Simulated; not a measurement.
# N₂HO (doublet): B2PLYP over vertical spin and charge gaps, def2-QZVPP

Aim: run N₂HO (doublet) with these functionals over vertical spin and charge gaps, and hold them against the top wave-function level at the same points.

Computed with an electronic-structure code, Gaussian basis. Level: def2-QZVPP, all electrons in the functionals, frozen cores in the correlation of double hybrids and RPA.

The runs, in order: B2PLYP, at charge 0, doublet; charge 0, quartet; charge 1, singlet; charge 1, triplet.

2 further runs of the same task are left out: 2 set aside as unsound or not needed.

## 1. The geometry

The geometry is a PBE0/def2-TZVP stationary point (not a proven minimum).

4 atoms, charge 0, spin multiplicity 2.

Atoms are counted from 1 here; the program's logs count them from 0.

Bond lengths: N1–N2 1.239 Å, N2–O3 1.232 Å, N2–H4 1.043 Å. Angles: N1–N2–O3 129.8°, N1–N2–H4 112.7°, O3–N2–H4 117.4°.

No dispersion term is added.

The geometry shown and the zero of energy belong to the point charge 0, doublet. The yardstick, UCCSD(T), and other wave-function levels (R restricted, U unrestricted, valence and pair active spaces) come from earlier runs.

## 2. B2PLYP, charge 0, doublet

in.yaml

```yaml
crystal:
  periodic: [false, false, false]
  atoms:
    - {symbol: N, position_ang: [0.000000, -0.220312, 1.164837]}
    - {symbol: N, position_ang: [0.000000, 0.324850, 0.052333]}
    - {symbol: O, position_ang: [0.000000, -0.177561, -1.072728]}
    - {symbol: H, position_ang: [0.000000, 1.365798, 0.113576]}
basis:
  gaussian: {orbitals: "def2-QZVPP.json"}
magnetization: {spin_polarized: true, initial_magnetization: 1}
hamiltonian: {xc: {name: B2PLYP}}
correlation: {electrons: outside_noble_gas}
```

Launch:

```bash
> dft run in.yaml --threads 1 --pin off --events-out ev --progress --plain --max-ram 2393MiB
```

The program printed:

```text
Functional definition: B2PLYP
  name "B2PLYP"
  cite "Grimme, J. Chem. Phys. 124, 034108 (2006) doi:10.1063/1.2148954"
  cite "Becke, Phys. Rev. A 38, 3098 (1988) doi:10.1103/PhysRevA.38.3098"
  cite "Lee, Yang & Parr, Phys. Rev. B 37, 785 (1988) doi:10.1103/PhysRevB.37.785"
  parameter a = 0.53
  parameter c = 0.27
  exchange = (1 - a)*b88_x + a*exact_x
  correlation = (1 - c)*lyp_c + c*(mp2_os + mp2_ss)
1265 factors; integrals over basis functions are off by at most 8.3e-4 eV
mean field evaluation 1: about -5029.6182 eV, gradient 2.6e1 eV
mean field evaluation 2: about -5029.6842 eV, gradient 2.6e1 eV
mean field evaluation 4: about -5031.9871 eV, gradient 7.0e0 eV
mean field evaluation 8: about -5032.2060 eV, gradient 1.0e0 eV
mean field evaluation 16: about -5032.2767 eV, gradient 2.3e-1 eV
mean field evaluation 32: about -5031.5433 eV, gradient 7.3e0 eV
mean field -5032.27922833 eV, -184.9328506396 hartree, gradient 4.4e-6 eV, S^2 0.932029; 2 other end points of the search recorded, 0 dependent functions left out
3 core orbitals not correlated: weight in the atoms' cores, before any rotation towards them, 1.000 or more for the frozen orbitals, at most 0.000 for the correlated occupied ones
reference -5032.27935538 eV, -184.9328553089 hartree; 9, 8 occupied and 189, 190 virtual orbitals, 1265 factors
second order -21.31899343 eV of doubles, -0.00000000 eV of singles
Total energy: -5038.03548361 eV, -185.1443891196 hartree
```

It took 19 s on 1 thread of Arm Neoverse V1, shared host; peak memory 0.48 GiB.

From the report: ⟨S²⟩ of the determinant 0.932 (pure doublet: 0.75).

## 3. B2PLYP, charge 0, quartet

in.yaml: that of step 2 with these lines changed.

```diff
@@ -9,3 +9,3 @@
   gaussian: {orbitals: "def2-QZVPP.json"}
-magnetization: {spin_polarized: true, initial_magnetization: 1}
+magnetization: {spin_polarized: true, initial_magnetization: 3}
 hamiltonian: {xc: {name: B2PLYP}}
```

Same command.

The program printed, shortened:

```text
Functional definition: B2PLYP
  name "B2PLYP"
  cite "Grimme, J. Chem. Phys. 124, 034108 (2006) doi:10.1063/1.2148954"
  cite "Becke, Phys. Rev. A 38, 3098 (1988) doi:10.1103/PhysRevA.38.3098"
  cite "Lee, Yang & Parr, Phys. Rev. B 37, 785 (1988) doi:10.1103/PhysRevB.37.785"
[...]
1265 factors; integrals over basis functions are off by at most 8.3e-4 eV
[...]
mean field -5029.89682222 eV, -184.8452988299 hartree, gradient 4.6e-6 eV, S^2 3.768399; 2 other end points of the search recorded, 0 dependent functions left out
3 core orbitals not correlated: weight in the atoms' cores, before any rotation towards them, 1.000 or more for the frozen orbitals, at most 0.000 for the correlated occupied ones
reference -5029.89694939 eV, -184.8453035034 hartree; 10, 7 occupied and 188, 191 virtual orbitals, 1265 factors
second order -18.63702080 eV of doubles, -0.00000000 eV of singles
Total energy: -5034.92894501 eV, -185.0302259315 hartree
```

Wall time 17 s (1 thread of Arm Neoverse V1, shared host); peak memory 0.48 GiB.

From the report: ⟨S²⟩ of the determinant 3.768 (pure quartet: 3.75).

From charge 0, doublet: +71.6 kcal/mol.

## 4. B2PLYP, charge 1, singlet

in.yaml: that of step 3 with these lines changed.

```diff
@@ -9,3 +9,4 @@
   gaussian: {orbitals: "def2-QZVPP.json"}
-magnetization: {spin_polarized: true, initial_magnetization: 3}
+total_charge: 1
+magnetization: {spin_polarized: true, initial_magnetization: 0}
 hamiltonian: {xc: {name: B2PLYP}}
```

The command is unchanged.

The program printed, shortened:

```text
Functional definition: B2PLYP
  name "B2PLYP"
  cite "Grimme, J. Chem. Phys. 124, 034108 (2006) doi:10.1063/1.2148954"
  cite "Becke, Phys. Rev. A 38, 3098 (1988) doi:10.1103/PhysRevA.38.3098"
  cite "Lee, Yang & Parr, Phys. Rev. B 37, 785 (1988) doi:10.1103/PhysRevB.37.785"
[...]
1265 factors; integrals over basis functions are off by at most 8.3e-4 eV
[...]
mean field -5021.40677185 eV, -184.5332952338 hartree, gradient 1.9e-6 eV, S^2 1.072061; 9 other end points of the search recorded, 0 dependent functions left out
3 core orbitals not correlated: weight in the atoms' cores, before any rotation towards them, 1.000 or more for the frozen orbitals, at most 0.000 for the correlated occupied ones
reference -5021.40687925 eV, -184.5332991805 hartree; 8, 8 occupied and 190, 190 virtual orbitals, 1265 factors
second order -18.61528087 eV of doubles, -0.00000000 eV of singles
Total energy: -5026.43300508 eV, -184.7180058980 hartree
```

Run time: 82 s. Hardware: 1 thread of Arm Neoverse V1, shared host; peak memory 0.62 GiB.

From the report: ⟨S²⟩ of the determinant 1.072 (pure singlet: 0.00). The determinant is far from a pure spin state, so its energy mixes those of several spin states (harmless only where they are near-degenerate, as at dissociation).

From charge 0, doublet: +267.6 kcal/mol.

## 5. B2PLYP, charge 1, triplet

in.yaml: that of step 4 with these lines changed.

```diff
@@ -10,3 +10,3 @@
 total_charge: 1
-magnetization: {spin_polarized: true, initial_magnetization: 0}
+magnetization: {spin_polarized: true, initial_magnetization: 2}
 hamiltonian: {xc: {name: B2PLYP}}
```

Same command.

The program printed, shortened:

```text
Functional definition: B2PLYP
  name "B2PLYP"
  cite "Grimme, J. Chem. Phys. 124, 034108 (2006) doi:10.1063/1.2148954"
  cite "Becke, Phys. Rev. A 38, 3098 (1988) doi:10.1103/PhysRevA.38.3098"
  cite "Lee, Yang & Parr, Phys. Rev. B 37, 785 (1988) doi:10.1103/PhysRevB.37.785"
[...]
1265 factors; integrals over basis functions are off by at most 8.3e-4 eV
[...]
mean field -5021.79683390 eV, -184.5476297495 hartree, gradient 6.4e-6 eV, S^2 2.121824; 2 other end points of the search recorded, 0 dependent functions left out
3 core orbitals not correlated: weight in the atoms' cores, before any rotation towards them, 1.000 or more for the frozen orbitals, at most 0.000 for the correlated occupied ones
reference -5021.79694138 eV, -184.5476336996 hartree; 9, 7 occupied and 189, 191 virtual orbitals, 1265 factors
second order -18.34361422 eV of doubles, -0.00000000 eV of singles
Total energy: -5026.74971722 eV, -184.7296448546 hartree
```

Wall time 22 s (1 thread of Arm Neoverse V1, shared host); peak memory 0.48 GiB.

From the report: ⟨S²⟩ of the determinant 2.122 (pure triplet: 2.00).

From charge 0, doublet: +260.3 kcal/mol.

## 6. The comparison

No level is safe as a reference over these points; UCCSD(T) serves as a yardstick only. It comes from earlier runs at the same points. Energies in kcal/mol, counted from charge 0, doublet; blanks weren't run or aren't comparable.

```
   level  doublet to quartet  ionisation to the singlet cation  ionisation to the triplet cation
UCCSD(T)                73.7                                                               258.1
  B2PLYP                71.6                             267.6                             260.3
```

Largest miss and mean time a point (UCCSD(T) took 4 min a point; shared hosts):

```
 level  largest miss (kcal/mol)                             where  time a point
B2PLYP                     +2.1  ionisation to the triplet cation          35 s
```

## 7. Outcome

| quantity | value |
| --- | --- |
| doublet to quartet, UCCSD(T) | 73.7 kcal/mol |
| ionisation to the triplet cation, UCCSD(T) | 258.1 kcal/mol |
| largest miss, B2PLYP | +2.1 kcal/mol (ionisation to the triplet cation) |

What this shows: Misses are known at 2 of 3 points at best, and only functionals with that many are ranked. B2PLYP strays by up to 2.1 kcal/mol, at ionisation to the triplet cation. B2PLYP clearly breaks the spin symmetry at some points (⟨S²⟩ up to 1.07 above the pure value), so energy there is bought with a mixed spin. Functionals and the yardstick converge differently with the basis, so part of each miss in def2-QZVPP is the basis. The yardstick itself may be off where one determinant is a poor start.
